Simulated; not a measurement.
**CH radical: up Jacob's ladder to CCSD(T)**

Aim: compute CH radical with functionals from several rungs and with coupled cluster, and see how far each lands from CCSD(T) at the basis-set limit for the atomisation energy.

Computed with an electronic-structure code, Gaussian basis. Level: functionals in def2-TZVPP, the program's frozen cores in correlated methods.

Plan: LDA (SPW92), PBE-D4, revPBE-D4, BLYP-D4, r2SCAN-D4, B97M-V, PBE0-D4, B3LYP-D4, r2SCANh-D4, r2SCAN0-D4, HSE06-D4, BHLYP-D4, CAM-B3LYP-D4, LC-ωPBE, ωB97X-V, ωB97M-V, B2PLYP, PBE-QIDH; CCSD(T)/def2-SVP; CCSD(T)/def2-TZVPP; CCSD(T)/def2-QZVPP; extrapolation to the limit; RPA on PBE.

**1. The relaxed structure**

All runs share one geometry, relaxed beforehand with PBE0-D4 in a triple-zeta def2 set.

SMILES `[CH]`, 2 atoms, charge 0, spin multiplicity 2.

Atoms are counted from 1 here; the program's logs count them from 0.

Bond lengths: C1–H2 1.123 Å.

Geometry (Å):

```xyz
2
CH
C     0.0000    0.0000    0.1611
H     0.0000    0.0000   -0.9614
```

**2. LDA**

This LDA is Slater exchange with PW92 correlation.

in.yaml reads:

```yaml
crystal:
  periodic: [false, false, false]
  atoms:
    - {symbol: C, position_ang: [0.000000, -0.000000, 0.161066]}
    - {symbol: H, position_ang: [-0.000000, 0.000000, -0.961438]}
basis:
  gaussian: {orbitals: def2-TZVPP}
magnetization: {spin_polarized: true, initial_magnetization: 1}
hamiltonian: {xc: lda}
output: {orbitals: {seedname: orbitals}}
```

Run with:

```
dft run in.yaml --threads 2 --pin off --events-out ev --progress --plain --max-ram 20480MiB --backend cpu
```

The runs that follow: PBE-D4 (GGA); revPBE-D4 (GGA); BLYP-D4 (GGA); r2SCAN-D4 (meta-GGA); B97M-V (meta-GGA); B3LYP-D4 (hybrid); r2SCANh-D4 (hybrid); r2SCAN0-D4 (hybrid); HSE06-D4 (hybrid); BHLYP-D4 (hybrid); CAM-B3LYP-D4 (range-separated); LC-ωPBE (range-separated); ωB97X-V (range-separated); ωB97M-V (range-separated); B2PLYP (double hybrid); PBE-QIDH (double hybrid); CCSD(T) in def2-SVP; CCSD(T) in def2-TZVPP; CCSD(T) in def2-QZVPP; RPA on PBE orbitals.

**Question.** What will the summary of the whole plan be? Wanted: atomisation energy, CCSD(T)/CBS; farthest beyond LDA; mean size of error, GGA; mean size of error, meta-GGA; mean size of error, hybrid; mean size of error, range-separated; mean size of error, double hybrid; gap, smallest and largest; T1 diagnostic.

The runs gave:

| quantity | value |
| --- | --- |
| atomisation energy, CCSD(T)/CBS | 350.5 kJ/mol |
| functionals within 1.8 kJ/mol (0.5 %) | revPBE-D4, B97M-V, ωB97X-V |
| farthest beyond LDA | PBE-QIDH (-14.5 kJ/mol) |
| mean size of error, GGA | 4.2 kJ/mol |
| mean size of error, meta-GGA | 2.7 kJ/mol |
| mean size of error, hybrid | 5.2 kJ/mol |
| mean size of error, range-separated | 3.2 kJ/mol |
| mean size of error, double hybrid | 9.6 kJ/mol |
| gap, smallest and largest | 0.12 eV (LDA (SPW92)), 9.48 eV (LC-ωPBE) |
| T1 diagnostic | 0.1084 |
| triples share of the correlation energy | 2.7 % |

**Reading.** The LDA atomisation energy is off by 35.1 kJ/mol (10 %): it overbinds. PBE-D4 is off by +4.0 kJ/mol. Double hybrids carry the basis error of their MP2 part in triple zeta, and no dispersion term here, so their miss is partly the set-up's. By mean error the best rung here is meta-GGA (2.7 kJ/mol) and the worst beyond LDA is double hybrid (9.6 kJ/mol). The gap between the best rungs is small, so their order is not settled. The reference freezes the cores and leaves out relativity and excitations past (T), so misses under about 1.8 kJ/mol can't be ranked. Hartree-Fock recovers 70 % of the binding; the rest is correlation. CCSD(T) in def2-SVP is off by -25.3 kJ/mol, so the small basis spoils what the method gains. Orbital gaps span 0.1 to 9.5 eV; exact exchange widens them. With T1 = 0.108 (customary mark 0.045) a single determinant is a poor start; take CCSD(T) with care. The UHF reference is spin-contaminated (⟨S²⟩ = 1.10 against 0.75).

**Sources of the measured values.**

**Q: What was measured, and how?**

A: Both sources treat gas-phase CH. One fits rovibronic lines from laboratory and stellar spectra together [1]. The other records the C²Σ⁺–X²Π bands by pulsed cavity ring-down spectroscopy in a supersonic acetylene/argon slit-jet plasma, and fits them jointly with earlier lines [2]. Uncertainties on the fitted constants are one standard deviation. Values are for ¹²CH unless ¹³CH is named.

**Q: How long is the bond?**

A: In the X²Π ground state the equilibrium length is 1.1198 Å [1]. It is 1.1037 Å in A²Δ and 1.1637 Å in B²Σ⁻ [1]; the last appears to rest on two fitted levels, v = 0 and 1.

For C²Σ⁺ the sources disagree: 1.12777 Å [1] against 1.115798 ± 0.000017 Å [2]. The second is consistent with the equilibrium rotational constant of 14.5634 ± 0.0004 cm⁻¹ [2]. The first is the length that follows from the v = 0 constant, so it appears to be an r₀ value listed as r_e, and the shorter length is the one to compare with a computed minimum.

**Q: What are the rotational constants of the individual levels?**

A: For v = 0 they are 14.19225 ± 0.00006 cm⁻¹ in X²Π, 14.57906 ± 0.00006 cm⁻¹ in A²Δ and 12.6403 ± 0.0002 cm⁻¹ in B²Σ⁻ [1]. Ground-state ¹³CH has 14.1084 ± 0.0001 cm⁻¹ [1].

For C²Σ⁺, v = 0, the two fits give 14.25572 ± 0.00009 cm⁻¹ [1] and 14.25556 ± 0.00004 cm⁻¹ [2], the latter from a larger set of lines. The constant falls to 13.5144 ± 0.0003 cm⁻¹ in v = 1 and 12.6058 ± 0.0004 cm⁻¹ in v = 2 [2].

**Q: What are the vibrational frequencies?**

A: The ground-state fundamental lies at 2732.979 ± 0.001 cm⁻¹, and at 2725.167 ± 0.002 cm⁻¹ in ¹³CH [1]. The harmonic frequency of the ground state is 2860.92 cm⁻¹ [1]. Anharmonicity thus lowers the fundamental by 128 cm⁻¹, and a harmonic calculation is to be set against the higher figure.

The harmonic frequency is 2923.38 cm⁻¹ in A²Δ [1]. In C²Σ⁺ it is 2853.17 cm⁻¹ [1] or 2853.42 ± 0.03 cm⁻¹ [2].

**Q: What are the electronic and dissociation energies?**

A: Measured between potential minima, A²Δ lies 23148.74 cm⁻¹ above the ground state [1]. C²Σ⁺ lies 31809.64 cm⁻¹ [1] or 31809.54 ± 0.01 cm⁻¹ [2] above it. The C–X origin between the v = 0 levels is at 31791.6484 ± 0.0006 cm⁻¹ [2].

The spin-orbit constant for v = 0 is 28.143 ± 0.008 cm⁻¹ in ground-state ¹³CH and −1.102 ± 0.001 cm⁻¹ in A²Δ of ¹²CH [1].

The ground-state well depth D_e is 29374 ± 10 cm⁻¹, quoted from earlier work [1]. The dissociation energy from the lowest level, D₀, is given as 27960 ± 10 cm⁻¹ [1]. The two differ by the zero-point energy and do not appear to be independent determinations.

Sources

[1] "CH in stellar atmospheres: an extensive linelist" (2014, arXiv:1410.4005)
[2] "Cavity Ring-down UV spectroscopy of the C$^2\Sigma^+$-X$^2\Pi$ electronic transition of CH" (2019, arXiv:1905.00251)

Cost: 22 of the runs behind this (inputs of 2 atoms) took 0.2 to 3.3 s of wall time each (median 0.76 s), on 2 threads of AMD EPYC 7R13. For example: B3LYP-D4/def2-TZVPP single point, 0.4 s; BHLYP-D4/def2-TZVPP single point, 0.56 s; revPBE-D4/def2-TZVPP single point, 0.6 s; CCSD(T)/def2-TZVPP single point, 0.91 s; wB97M-V/def2-TZVPP single point, 1 s; CCSD(T)/def2-QZVPP single point, 3.3 s. This isn't a like-for-like benchmark. The hosts were shared, and the program was a development build.
